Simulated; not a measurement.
# Property card for Se

Se:
Space group P3₁21 (No. 152); a = b = 4.0372 Å, c = 5.1227 Å, α = β = 90.00°, γ = 120.00°

```json
[
 {"atom": "Se", "site": "3b", "symmetry": ".2.", "x": "0.7512", "y": "0.7512", "z": "0.5000"}
]
```

Space group P3_121 (No. 152), trigonal Se type; conventional cell a = b = 4.0372 Å, c = 5.1227 Å, α = β = 90.00°, γ = 120.00°.

Method: PBEsol (plane waves, PAW). The cell and atoms are relaxed at this level. Other levels are named where they apply.

**Cell and energy**

- Volume per atom = 24.10 Å³
- Density = 5.44 g/cm³

**Electronic structure**

* **Band gap**: 0.39 eV (indirect)
* **Valence-band maximum**: on the L–H line, 79 % of the way from L
* **Conduction-band minimum**: at H (2 equivalent valleys)
* **Smallest direct gap on the standard path**: 0.44 eV

Measured values beside these (the calculation is for a static lattice, so differences also hold thermal and zero-point effects unless the basis says static lattice):

```tsv
quantity	measured	PBEsol	basis and source
gap (eV)	1.95	0.39 (no spin–orbit coupling)	optical gap; temperature not stated; as given in Hadeel Moustafa, Jiban Kangsabanik, Fabian Bertoldo et al., Physical Review Materials (2024), arXiv:2306.05092
```

The PBEsol relaxation kept the symmetry of its start. A crystal of weakly bound chains computed without a dispersion correction: the cell and the soft elastic constants depend strongly on that. Scalar-relativistic: spin–orbit coupling is off unless named, which matters more the heavier the elements.

Potentials: the later of the program's two PAW sets.
